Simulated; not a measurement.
Rock-salt AgBr was calculated with r²SCAN0 (PAW).

Run with plane-wave cutoff 600 eV, 6×6×6 k mesh, no spin polarisation, scalar-relativistic PAW data made under PBE.

Computed at the level's own relaxed cell.

```
AgBr
1.0
    0.00000     2.89770     2.89770
    2.89770     0.00000     2.89770
    2.89770     2.89770     0.00000
Ag Br
1 1
Direct
  0.00000   0.00000   0.00000
  0.50000   0.50000   0.50000
```

Task: Give the elastic tensor (Voigt notation, GPa, ions relaxed, in the Cartesian axes of the cell as printed).

Result: 
```
   64.5    33.6    33.6     0.0     0.0     0.0
   33.6    64.5    33.6     0.0     0.0     0.0
   33.6    33.6    64.5     0.0     0.0     0.0
    0.0     0.0     0.0     8.3     0.0     0.0
    0.0     0.0     0.0     0.0     8.3     0.0
    0.0     0.0     0.0     0.0     0.0     8.3
```

Measured, for comparison: elastic constant C11 63.1 GPa, elastic constant C12 34.1 GPa, elastic constant C44 7.65 GPa (195 K, no zero-point or thermal correction; as tabulated in Jochym and Parlinski (2001), arXiv:1301.6254). Computed (rounded) less measured: elastic constant C11 +2 %, elastic constant C12 -1 %, elastic constant C44 +9 %. A static lattice is as a rule a little smaller and stiffer than an uncorrected measurement, which narrows the difference in the elastic constant C11, elastic constant C44 and would widen misses of the other sign.

Static lattice: no zero-point or thermal effects.
